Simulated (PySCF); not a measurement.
# Ethane, 1,1,2-trifluoro (C2H3F3): electronic excitations at several levels of theory

How much do the electronic excitations of Ethane, 1,1,2-trifluoro (C2H3F3) (`FCC(F)F`) depend on the level of theory, and what does each level cost?

Programs: PySCF 2.14.0, with density-fitted response routines of our own. Each step states its level of theory. These are calculated values for one molecule in the gas phase, unless marked as measured. Atoms count from 0, in the outputs and in this text.

**Experimental background.**

NIST CCCBDB Release 22 (SRD 101), experimental dipoles reports, for the gas: dipole moment 1.58 D.

The results are compared with them further down.

## 1. The starting structure

8 atoms, charge 0, multiplicity 1; geometry from: MMFF94s.

Bonds of the start (Å): F0–C1 1.36, C1–C2 1.51, C2–F3 1.36, C2–F4 1.36, C1–H5 1.09, C1–H6 1.09, C2–H7 1.09.

## 2. Relaxing the molecule at PBE0-D3(BJ)/def2-SVP

Job settings and geometry (Å):

```
{"job": {"xc": "PBE0", "basis": "def2-SVP", "d3": "d3bj", "grid": 1, "kind": "geom"}, "charge": 0, "multiplicity": 1}
F      1.382339    -1.032167     0.403236
C      0.744931     0.138743     0.126020
C     -0.734063    -0.110235    -0.064932
F     -1.393952     1.074569    -0.129813
F     -0.952734    -0.737562    -1.249147
H      1.191552     0.558837    -0.779349
H      0.922895     0.826306     0.957376
H     -1.160967    -0.718492     0.736610
```

Command:

```console
OMP_NUM_THREADS=1 python probes_run.py task.json out
```

The driver reads the jobs from task.json and runs them one after another.

What it wrote:

```text
step   0  E = -376.87151066  max force = 0.017844
step   1  E = -376.87199780  max force = 0.008374
step   2  E = -376.87245503  max force = 0.003932
step   3  E = -376.87256254  max force = 0.001106
step   4  E = -376.87259200  max force = 0.000732
step   5  E = -376.87260985  max force = 0.001534
step   6  E = -376.87262107  max force = 0.001307
step   7  E = -376.87262313  max force = 0.000555
step   8  E = -376.87262371  max force = 0.000088
optimisation converged
```

Wall time 13 s (1 thread of AMD EPYC 9R45, shared host); peak memory 0.36 GiB.

Relaxation path:

```csv
step,energy from step 0 (eV),largest force component (eV/Å)
0,0.0000,0.9176
1,-0.0133,0.4306
2,-0.0257,0.2022
3,-0.0286,0.0569
4,-0.0294,0.0376
5,-0.0299,0.0789
6,-0.0302,0.0672
7,-0.0303,0.0285
8,-0.0303,0.0045
```

Distances of close pairs at the start and the end, largest changes first:

```csv
bond,before (Å),after (Å),change (Å)
C2–H7,1.093,1.105,+0.012
C2–F4,1.358,1.346,-0.012
C1–H5,1.093,1.103,+0.009
C1–H6,1.093,1.102,+0.009
C2–F3,1.358,1.351,-0.007
C1–C2,1.512,1.510,-0.002
F0–C1,1.362,1.363,+0.001
```

The next job starts from the end point, and lists it.

```csv
at the end point,value
point group (found at 0.08 Å tolerance),C1
"rotational constants (GHz, main isotopes)","9.185, 3.666, 2.828"
dipole moment (D),1.44
```

## 3. Ultraviolet spectrum: wB97X-D/def2-SVPD

Job settings and geometry (Å):

```
{"job": {"kind": "uv", "xc": "wB97X-D", "basis": "def2-SVPD", "ip": true}, "charge": 0, "multiplicity": 1}
F      1.238887    -0.460796     1.184061
C      0.542840     0.394238     0.383027
C     -0.554590    -0.357660    -0.331322
F     -1.306791     0.533519    -1.012965
F     -0.027171    -1.228733    -1.211969
H      1.214282     0.840134    -0.369861
H      0.093216     1.196567     0.990593
H     -1.200695    -0.917259     0.368426
```

Level: TDDFT wB97X-D/def2-SVPD, vertical, gas phase, core orbitals frozen in the response.

What it wrote:

```text
coarse grid: 7296 points
cycle   1  E = -377.0039576668  dE =  6.299e-01  |g| = 7.921e-01  |ddm| = 3.064e+00
cycle   2  E = -376.9862314111  dE =  1.773e-02  |g| = 9.177e-01  |ddm| = 1.230e+00
cycle   3  E = -377.1187407288  dE = -1.325e-01  |g| = 5.064e-02  |ddm| = 6.428e-01
cycle   4  E = -377.1191486897  dE = -4.080e-04  |g| = 1.622e-02  |ddm| = 6.072e-02
cycle   5  E = -377.1192020950  dE = -5.341e-05  |g| = 6.107e-03  |ddm| = 2.229e-02
cycle   6  E = -377.1192082316  dE = -6.137e-06  |g| = 1.945e-03  |ddm| = 6.053e-03
final grid: 73344 points
cycle   7  E = -377.1675901033  dE = -1.214e-04  |g| = 8.417e-03  |ddm| = 1.069e-01
cycle   8  E = -377.1675887576  dE =  1.346e-06  |g| = 9.928e-03  |ddm| = 1.749e-02
cycle   9  E = -377.1676032495  dE = -1.449e-05  |g| = 4.087e-04  |ddm| = 5.531e-03
cycle  10  E = -377.1676032972  dE = -4.764e-08  |g| = 2.534e-04  |ddm| = 1.529e-03
cycle  11  E = -377.1676033084  dE = -1.122e-08  |g| = 6.000e-05  |ddm| = 2.767e-04
cycle  12  E = -377.1676033091  dE = -7.224e-10  |g| = 2.060e-05  |ddm| = 8.267e-05
converged SCF energy = -377.1676033091

Static polarisability (au): isotropic 29.361, principal 28.128 29.566 30.388

Singlet excitations
state   eV       nm        f      main configurations
  1   9.5208    130.2   0.00840   H->L+1 0.79, H->L+2 0.09
  2   9.8470    125.9   0.01285   H->L 0.89
  3   9.9706    124.3   0.01085   H-1->L+1 0.60, H-1->L 0.28
  4  10.4908    118.2   0.10113   H->L+2 0.73, H->L+1 0.08
  5  10.5889    117.1   0.03441   H-1->L 0.60, H-1->L+2 0.15, H-1->L+1 0.12
  6  11.0232    112.5   0.05219   H->L+3 0.54, H->L+4 0.25
  7  11.2659    110.1   0.03504   H-1->L+2 0.27, H->L+3 0.19, H-2->L+1 0.18
  8  11.3044    109.7   0.04342   H-1->L+2 0.40, H-2->L+1 0.25, H-1->L+1 0.09
  9  11.4196    108.6   0.01717   H->L+4 0.42, H-2->L+1 0.19, H->L+3 0.10
 10  11.6776    106.2   0.00499   H-2->L 0.64, H-3->L+1 0.09

Triplet excitations (Tamm-Dancoff, eV): 9.0842 9.5672 9.6166 10.1759
Vertical ionisation energy (delta-SCF) = 12.5127 eV
```

It took 23 s on 1 thread of AMD EPYC 9R45, shared host; peak memory 0.62 GiB.

The orbitals next to the gap, with their largest atomic shares:

```csv
orbital,eV,atoms
HOMO−3,-14.01,"F4 54 %, F3 40 %"
HOMO−2,-13.58,"F0 32 %, F3 21 %, F4 19 %"
HOMO−1,-12.52,"F0 47 %, C1 25 %, H6 12 %"
HOMO,-11.81,"C2 20 %, C1 18 %, F0 17 %"
LUMO,2.43,"C1 29 %, C2 22 %, H6 15 %"
LUMO+1,2.75,"F0 16 %, C1 15 %, F3 15 %"
LUMO+2,3.25,"H5 17 %, F3 17 %, H7 16 %"
```

With each of the 10 states as a Gaussian band of 0.4 eV half-width at 1/e, the curve within the window shown has maxima at 118 nm (ε 6,100), 112 nm (ε 5,700) L/(mol cm). Beyond the last state computed it falls off for lack of states. The curve at chosen wavelengths:

(nm, ε (L/mol/cm)): (104, 385), (105, 795), (107, 2371), (108, 3432), (110, 5209), (111, 5603), (112, 5665), (114, 5497), (115, 5593), (117, 6062), (118, 6100), (119, 5822), (121, 4433), (122, 3594), (124, 2257), (125, 1834), (126, 1539), (128, 1152), (129, 996), (131, 704), (132, 569), (133, 446), (135, 248), (136, 175), (138, 78), (139, 49)

Ground-state properties from the same run:

```csv
property,computed,measured
dipole moment (D),1.56,1.58
polarisability (Å³),4.35,–
HOMO–LUMO gap (eV),14.24,–
−ε(HOMO) (eV),11.82,–
```

Measured: gas; NIST CCCBDB Release 22 (SRD 101), experimental dipoles.

## 4. Ultraviolet spectrum: LC-wPBE/def2-SVPD

Settings changed since step 3:

```diff
@@ -1,2 +1,2 @@
-{"job": {"kind": "uv", "xc": "wB97X-D", "basis": "def2-SVPD", "ip": true}, "charge": 0, "multiplicity": 1}
+{"job": {"kind": "uv", "xc": "LC-wPBE", "basis": "def2-SVPD", "ip": true}, "charge": 0, "multiplicity": 1}
 F      1.238887    -0.460796     1.184061
```

Method: TDDFT LC-wPBE/def2-SVPD, vertical, gas phase, core orbitals frozen in the response.

What it wrote:

```text
coarse grid: 7296 points
cycle   1  E = -376.8779065691  dE =  6.874e-01  |g| = 8.307e-01  |ddm| = 3.010e+00
cycle   2  E = -376.8847505695  dE = -6.844e-03  |g| = 8.903e-01  |ddm| = 1.244e+00
cycle   3  E = -377.0080702864  dE = -1.233e-01  |g| = 5.961e-02  |ddm| = 6.186e-01
cycle   4  E = -377.0086688251  dE = -5.985e-04  |g| = 1.755e-02  |ddm| = 6.600e-02
cycle   5  E = -377.0087529669  dE = -8.414e-05  |g| = 5.766e-03  |ddm| = 2.681e-02
cycle   6  E = -377.0087589956  dE = -6.029e-06  |g| = 2.291e-03  |ddm| = 6.940e-03
final grid: 73344 points
cycle   7  E = -377.0759631668  dE = -2.776e-05  |g| = 1.417e-02  |ddm| = 4.339e-02
cycle   8  E = -377.0759577299  dE =  5.437e-06  |g| = 1.571e-02  |ddm| = 1.737e-02
cycle   9  E = -377.0759938696  dE = -3.614e-05  |g| = 3.097e-04  |ddm| = 8.825e-03
cycle  10  E = -377.0759938851  dE = -1.546e-08  |g| = 2.143e-04  |ddm| = 4.501e-04
cycle  11  E = -377.0759938926  dE = -7.477e-09  |g| = 4.469e-05  |ddm| = 1.650e-04
cycle  12  E = -377.0759938930  dE = -4.018e-10  |g| = 1.125e-05  |ddm| = 5.245e-05
converged SCF energy = -377.0759938930

Static polarisability (au): isotropic 29.152, principal 27.856 29.342 30.259

Singlet excitations
state   eV       nm        f      main configurations
  1   9.6536    128.4   0.00705   H->L+1 0.60, H->L+2 0.17, H->L+9 0.09
  2  10.0159    123.8   0.00656   H-1->L+1 0.49, H-1->L 0.26, H-1->L+2 0.11
  3  10.0689    123.1   0.01739   H->L 0.81
  4  10.7333    115.5   0.06883   H->L+2 0.45, H->L+1 0.15, H->L+4 0.11
  5  10.8691    114.1   0.03417   H-1->L 0.54, H-1->L+2 0.20
  6  11.2157    110.5   0.08732   H->L+3 0.37, H->L+2 0.19, H->L+4 0.18
  7  11.4672    108.1   0.02348   H-2->L+1 0.34, H->L+3 0.23, H-2->L+2 0.12
  8  11.5836    107.0   0.04933   H-1->L+2 0.41, H-1->L+1 0.23
  9  11.6808    106.1   0.02045   H->L+4 0.39, H->L+3 0.14, H-2->L 0.10
 10  11.8482    104.6   0.01290   H-2->L 0.29, H-3->L+1 0.19, H-3->L 0.15

Triplet excitations (Tamm-Dancoff, eV): 9.0764 9.4812 9.6565 10.1971
Vertical ionisation energy (delta-SCF) = 12.7114 eV
```

Wall time 33 s (1 thread of AMD EPYC 9R45, shared host); peak memory 0.6 GiB.

This run: HOMO -12.66 eV, LUMO 2.42 eV; lowest singlet 9.65 eV.

## 5. Ultraviolet spectrum: PBE0/6-31G*

Settings changed since step 4:

```diff
@@ -1,2 +1,2 @@
-{"job": {"kind": "uv", "xc": "LC-wPBE", "basis": "def2-SVPD", "ip": true}, "charge": 0, "multiplicity": 1}
+{"job": {"kind": "uv", "xc": "PBE0", "basis": "6-31G*"}, "charge": 0, "multiplicity": 1}
 F      1.238887    -0.460796     1.184061
```

Method: TDDFT PBE0/6-31G*, vertical, gas phase, core orbitals frozen in the response.

What it wrote:

```text
coarse grid: 7296 points
cycle   1  E = -377.0395547518  dE =  6.033e-01  |g| = 7.895e-01  |ddm| = 2.492e+00
cycle   2  E = -376.9316173896  dE =  1.079e-01  |g| = 1.149e+00  |ddm| = 1.180e+00
cycle   3  E = -377.1426890385  dE = -2.111e-01  |g| = 4.092e-02  |ddm| = 7.277e-01
cycle   4  E = -377.1429766729  dE = -2.876e-04  |g| = 2.049e-02  |ddm| = 4.525e-02
cycle   5  E = -377.1430600867  dE = -8.341e-05  |g| = 5.556e-03  |ddm| = 1.771e-02
cycle   6  E = -377.1430646673  dE = -4.581e-06  |g| = 1.806e-03  |ddm| = 4.514e-03
final grid: 73344 points
cycle   7  E = -377.1442954460  dE = -1.874e-05  |g| = 7.777e-03  |ddm| = 1.298e-02
cycle   8  E = -377.1442849697  dE =  1.048e-05  |g| = 1.125e-02  |ddm| = 1.196e-02
cycle   9  E = -377.1443065373  dE = -2.157e-05  |g| = 3.559e-04  |ddm| = 6.765e-03
cycle  10  E = -377.1443065635  dE = -2.622e-08  |g| = 1.340e-04  |ddm| = 4.350e-04
cycle  11  E = -377.1443065668  dE = -3.283e-09  |g| = 4.072e-05  |ddm| = 1.272e-04
cycle  12  E = -377.1443065671  dE = -2.328e-10  |g| = 1.466e-05  |ddm| = 3.421e-05
converged SCF energy = -377.1443065671

Static polarisability (au): isotropic 23.273, principal 22.989 23.199 23.631

Singlet excitations
state   eV       nm        f      main configurations
  1   9.8164    126.3   0.01670   H->L 0.97
  2  10.4361    118.8   0.00492   H-1->L 0.97
  3  10.9751    113.0   0.06901   H->L+1 0.80, H->L+2 0.12
  4  11.2223    110.5   0.01426   H->L+2 0.81, H->L+1 0.15
  5  11.5747    107.1   0.02005   H-2->L 0.88
  6  11.7999    105.1   0.12015   H-1->L+1 0.73, H-1->L+2 0.20
  7  12.0389    103.0   0.01868   H->L+3 0.58, H-1->L+2 0.17, H-3->L 0.17
  8  12.1238    102.3   0.05759   H-3->L 0.49, H-1->L+2 0.28, H-1->L+1 0.13
  9  12.1416    102.1   0.18894   H->L+3 0.32, H-1->L+2 0.29, H-3->L 0.22
 10  12.6371     98.1   0.01546   H-4->L 0.88

Triplet excitations (Tamm-Dancoff, eV): 9.1232 9.7761 10.1547 10.5818
```

It took 3.5 s on 1 thread of AMD EPYC 9R45, shared host; peak memory 0.42 GiB.

In short: HOMO -9.22 eV, LUMO 2.56 eV; lowest singlet 9.82 eV.

## 6. TDDFT and polarisability: PBE0/def2-SVP

Settings changed since step 5:

```diff
@@ -1,2 +1,2 @@
-{"job": {"kind": "uv", "xc": "PBE0", "basis": "6-31G*"}, "charge": 0, "multiplicity": 1}
+{"job": {"kind": "uv", "xc": "PBE0", "basis": "def2-SVP"}, "charge": 0, "multiplicity": 1}
 F      1.238887    -0.460796     1.184061
```

With the program's defaults for keys left out, this is: TDDFT PBE0/def2-SVP, vertical, gas phase, core orbitals frozen in the response.

What it wrote:

```text
coarse grid: 7296 points
cycle   1  E = -376.7186041504  dE =  5.726e-01  |g| = 7.802e-01  |ddm| = 2.718e+00
cycle   2  E = -376.6144422551  dE =  1.042e-01  |g| = 1.124e+00  |ddm| = 1.286e+00
cycle   3  E = -376.8198736766  dE = -2.054e-01  |g| = 4.138e-02  |ddm| = 7.787e-01
cycle   4  E = -376.8201457574  dE = -2.721e-04  |g| = 1.796e-02  |ddm| = 3.979e-02
cycle   5  E = -376.8202054376  dE = -5.968e-05  |g| = 6.111e-03  |ddm| = 1.750e-02
cycle   6  E = -376.8202112249  dE = -5.787e-06  |g| = 1.595e-03  |ddm| = 4.730e-03
final grid: 73344 points
cycle   7  E = -376.8694483480  dE = -1.924e-05  |g| = 6.424e-03  |ddm| = 1.385e-02
cycle   8  E = -376.8694417081  dE =  6.640e-06  |g| = 9.097e-03  |ddm| = 1.072e-02
cycle   9  E = -376.8694562754  dE = -1.457e-05  |g| = 4.357e-04  |ddm| = 6.042e-03
cycle  10  E = -376.8694563143  dE = -3.884e-08  |g| = 1.208e-04  |ddm| = 5.305e-04
cycle  11  E = -376.8694563168  dE = -2.549e-09  |g| = 3.626e-05  |ddm| = 1.106e-04
cycle  12  E = -376.8694563170  dE = -1.775e-10  |g| = 1.490e-05  |ddm| = 3.354e-05
converged SCF energy = -376.8694563170

Static polarisability (au): isotropic 22.888, principal 22.484 22.762 23.418

Singlet excitations
state   eV       nm        f      main configurations
  1   9.7655    127.0   0.03056   H->L 0.84, H->L+2 0.09
  2  10.3129    120.2   0.01434   H->L+1 0.57, H-1->L 0.36
  3  10.3704    119.6   0.04967   H-1->L 0.51, H->L+1 0.36
  4  10.6983    115.9   0.09648   H->L+2 0.87, H->L 0.09
  5  10.9791    112.9   0.09944   H-1->L+1 0.82, H-1->L+2 0.09
  6  11.4481    108.3   0.02255   H->L+3 0.63, H-2->L 0.23
  7  11.4740    108.1   0.15884   H-1->L+2 0.78, H-1->L+1 0.14
  8  11.5546    107.3   0.01830   H-2->L 0.55, H->L+3 0.30
  9  12.0439    102.9   0.01687   H-2->L+1 0.75, H-3->L 0.11
 10  12.0942    102.5   0.00566   H-3->L 0.62, H-2->L+1 0.13

Triplet excitations (Tamm-Dancoff, eV): 9.0906 9.6326 9.7290 10.0984
```

Wall time 3.7 s (1 thread of AMD EPYC 9R45, shared host); peak memory 0.44 GiB.

This run: HOMO -9.48 eV, LUMO 2.13 eV; lowest singlet 9.77 eV.

## 7. Excited states and response: PBE0/def2-TZVP

Settings changed since step 6:

```diff
@@ -1,2 +1,2 @@
-{"job": {"kind": "uv", "xc": "PBE0", "basis": "def2-SVP"}, "charge": 0, "multiplicity": 1}
+{"job": {"kind": "uv", "xc": "PBE0", "basis": "def2-TZVP"}, "charge": 0, "multiplicity": 1}
 F      1.238887    -0.460796     1.184061
```

Level: TDDFT PBE0/def2-TZVP, vertical, gas phase, core orbitals frozen in the response.

What it wrote:

```text
coarse grid: 7296 points
cycle   1  E = -377.2277756110  dE =  6.044e-01  |g| = 7.652e-01  |ddm| = 2.038e+00
cycle   2  E = -377.1192271188  dE =  1.085e-01  |g| = 1.164e+00  |ddm| = 9.136e-01
cycle   3  E = -377.3174740843  dE = -1.982e-01  |g| = 4.426e-02  |ddm| = 5.491e-01
cycle   4  E = -377.3177110585  dE = -2.370e-04  |g| = 2.306e-02  |ddm| = 3.184e-02
cycle   5  E = -377.3177932611  dE = -8.220e-05  |g| = 8.185e-03  |ddm| = 1.483e-02
cycle   6  E = -377.3178024500  dE = -9.189e-06  |g| = 1.839e-03  |ddm| = 4.490e-03
final grid: 73344 points
cycle   7  E = -377.3244989615  dE = -6.564e-05  |g| = 5.603e-03  |ddm| = 3.058e-02
cycle   8  E = -377.3244953433  dE =  3.618e-06  |g| = 7.494e-03  |ddm| = 6.851e-03
cycle   9  E = -377.3245048034  dE = -9.460e-06  |g| = 8.528e-04  |ddm| = 3.756e-03
cycle  10  E = -377.3245049054  dE = -1.019e-07  |g| = 2.386e-04  |ddm| = 7.296e-04
cycle  11  E = -377.3245049148  dE = -9.411e-09  |g| = 5.136e-05  |ddm| = 1.832e-04
cycle  12  E = -377.3245049150  dE = -2.702e-10  |g| = 2.756e-05  |ddm| = 3.717e-05
converged SCF energy = -377.3245049150

Static polarisability (au): isotropic 27.199, principal 26.343 27.350 27.905

Singlet excitations
state   eV       nm        f      main configurations
  1   9.3202    133.0   0.01357   H->L 0.93
  2   9.9150    125.0   0.00209   H-1->L 0.90
  3   9.9579    124.5   0.02529   H->L+1 0.89
  4  10.3397    119.9   0.11299   H->L+2 0.90
  5  10.6111    116.8   0.08509   H-1->L+1 0.92
  6  10.9685    113.0   0.03127   H->L+3 0.81
  7  11.1407    111.3   0.00980   H-2->L 0.79, H->L+3 0.09
  8  11.1686    111.0   0.11268   H-1->L+2 0.89
  9  11.4860    107.9   0.02746   H->L+4 0.86
 10  11.6964    106.0   0.00995   H-3->L 0.55, H-2->L+1 0.30

Triplet excitations (Tamm-Dancoff, eV): 8.7491 9.3425 9.4570 9.8010
```

Run time: 8.9 s. Hardware: 1 thread of AMD EPYC 9R45, shared host; peak memory 0.75 GiB.

Key values: HOMO -9.67 eV, LUMO 1.45 eV; lowest singlet 9.32 eV.

## 8. TDDFT and polarisability: PBE0/aug-cc-pVDZ

Settings changed since step 7:

```diff
@@ -1,2 +1,2 @@
-{"job": {"kind": "uv", "xc": "PBE0", "basis": "def2-TZVP"}, "charge": 0, "multiplicity": 1}
+{"job": {"kind": "uv", "xc": "PBE0", "basis": "aug-cc-pVDZ"}, "charge": 0, "multiplicity": 1}
 F      1.238887    -0.460796     1.184061
```

Method: TDDFT PBE0/aug-cc-pVDZ, vertical, gas phase, core orbitals frozen in the response.

What it wrote:

```text
coarse grid: 7296 points
cycle   1  E = -377.1291912903  dE =  6.170e-01  |g| = 6.868e-01  |ddm| = 5.147e+00
cycle   2  E = -377.0385699929  dE =  9.062e-02  |g| = 1.029e+00  |ddm| = 1.866e+00
cycle   3  E = -377.2085052865  dE = -1.699e-01  |g| = 4.320e-02  |ddm| = 1.133e+00
cycle   4  E = -377.2087541476  dE = -2.489e-04  |g| = 2.000e-02  |ddm| = 7.746e-02
cycle   5  E = -377.2088200886  dE = -6.594e-05  |g| = 7.116e-03  |ddm| = 3.286e-02
cycle   6  E = -377.2088277328  dE = -7.644e-06  |g| = 1.783e-03  |ddm| = 8.697e-03
final grid: 73344 points
cycle   7  E = -377.2121985479  dE = -2.529e-05  |g| = 7.240e-03  |ddm| = 7.159e-02
cycle   8  E = -377.2121899546  dE =  8.593e-06  |g| = 1.037e-02  |ddm| = 2.462e-02
cycle   9  E = -377.2122088841  dE = -1.893e-05  |g| = 7.642e-04  |ddm| = 1.248e-02
cycle  10  E = -377.2122089989  dE = -1.148e-07  |g| = 1.817e-04  |ddm| = 1.485e-03
cycle  11  E = -377.2122090040  dE = -5.092e-09  |g| = 6.324e-05  |ddm| = 2.527e-04
cycle  12  E = -377.2122090046  dE = -5.579e-10  |g| = 2.086e-05  |ddm| = 8.276e-05
converged SCF energy = -377.2122090046

Static polarisability (au): isotropic 29.796, principal 28.429 30.017 30.941

Singlet excitations
state   eV       nm        f      main configurations
  1   8.6834    142.8   0.00859   H->L 0.97
  2   8.8045    140.8   0.01187   H->L+2 0.52, H->L+1 0.43
  3   9.1180    136.0   0.08230   H->L+1 0.53, H->L+2 0.43
  4   9.2418    134.2   0.01762   H-1->L 0.71, H-1->L+2 0.14, H-1->L+1 0.12
  5   9.5186    130.3   0.01094   H->L+3 0.95
  6   9.5342    130.0   0.01273   H-1->L+2 0.52, H-1->L 0.25, H-1->L+1 0.17
  7   9.8183    126.3   0.02662   H-1->L+1 0.68, H-1->L+2 0.29
  8  10.0646    123.2   0.00517   H->L+4 0.90
  9  10.2879    120.5   0.01555   H-1->L+3 0.96
 10  10.4696    118.4   0.00274   H-2->L 0.92

Triplet excitations (Tamm-Dancoff, eV): 8.4170 8.4862 8.8823 8.9412
```

It took 7.2 s on 1 thread of AMD EPYC 9R45, shared host; peak memory 0.63 GiB.

In short: HOMO -9.72 eV, LUMO 0.04 eV; lowest singlet 8.68 eV.

## 9. Ultraviolet spectrum: PBE0/aug-cc-pVTZ

Settings changed since step 8:

```diff
@@ -1,2 +1,2 @@
-{"job": {"kind": "uv", "xc": "PBE0", "basis": "aug-cc-pVDZ"}, "charge": 0, "multiplicity": 1}
+{"job": {"kind": "uv", "xc": "PBE0", "basis": "aug-cc-pVTZ"}, "charge": 0, "multiplicity": 1}
 F      1.238887    -0.460796     1.184061
```

Level: TDDFT PBE0/aug-cc-pVTZ, vertical, gas phase, core orbitals frozen in the response.

What it wrote:

```text
coarse grid: 7296 points
cycle   1  E = -377.2240585465  dE =  6.031e-01  |g| = 7.576e-01  |ddm| = 5.228e+00
cycle   2  E = -377.1170822679  dE =  1.070e-01  |g| = 1.160e+00  |ddm| = 1.787e+00
cycle   3  E = -377.3116033370  dE = -1.945e-01  |g| = 4.536e-02  |ddm| = 1.092e+00
cycle   4  E = -377.3118379399  dE = -2.346e-04  |g| = 2.380e-02  |ddm| = 7.998e-02
cycle   5  E = -377.3119217004  dE = -8.376e-05  |g| = 8.561e-03  |ddm| = 3.419e-02
cycle   6  E = -377.3119315663  dE = -9.866e-06  |g| = 1.890e-03  |ddm| = 9.056e-03
final grid: 73344 points
cycle   7  E = -377.3117250034  dE = -6.756e-05  |g| = 7.011e-03  |ddm| = 2.258e-01
cycle   8  E = -377.3117177320  dE =  7.271e-06  |g| = 9.981e-03  |ddm| = 2.086e-02
cycle   9  E = -377.3117336771  dE = -1.595e-05  |g| = 8.115e-04  |ddm| = 1.081e-02
cycle  10  E = -377.3117337763  dE = -9.921e-08  |g| = 2.581e-04  |ddm| = 1.551e-03
cycle  11  E = -377.3117337873  dE = -1.101e-08  |g| = 6.883e-05  |ddm| = 3.643e-04
cycle  12  E = -377.3117337879  dE = -5.386e-10  |g| = 2.944e-05  |ddm| = 8.714e-05
converged SCF energy = -377.3117337879

Static polarisability (au): isotropic 30.206, principal 28.905 30.445 31.268

Singlet excitations
state   eV       nm        f      main configurations
  1   8.6728    143.0   0.00813   H->L 0.96
  2   8.7970    140.9   0.01181   H->L+2 0.54, H->L+1 0.39
  3   9.0928    136.4   0.07752   H->L+1 0.57, H->L+2 0.39
  4   9.2469    134.1   0.01774   H-1->L 0.71, H-1->L+2 0.15, H-1->L+1 0.10
  5   9.4561    131.1   0.01096   H->L+3 0.95
  6   9.5385    130.0   0.01017   H-1->L+2 0.53, H-1->L 0.26, H-1->L+1 0.15
  7   9.8082    126.4   0.02427   H-1->L+1 0.71, H-1->L+2 0.25
  8  10.0098    123.9   0.00424   H->L+4 0.88
  9  10.2330    121.2   0.01195   H-1->L+3 0.96
 10  10.4557    118.6   0.00465   H->L+5 0.49, H-2->L+2 0.18, H->L+6 0.12

Triplet excitations (Tamm-Dancoff, eV): 8.4155 8.4823 8.8710 8.9515
```

It took 21 s on 1 thread of AMD EPYC 9R45, shared host; peak memory 0.94 GiB.

This run: HOMO -9.72 eV, LUMO 0.00 eV; lowest singlet 8.67 eV.

[end of part 1 of 2]
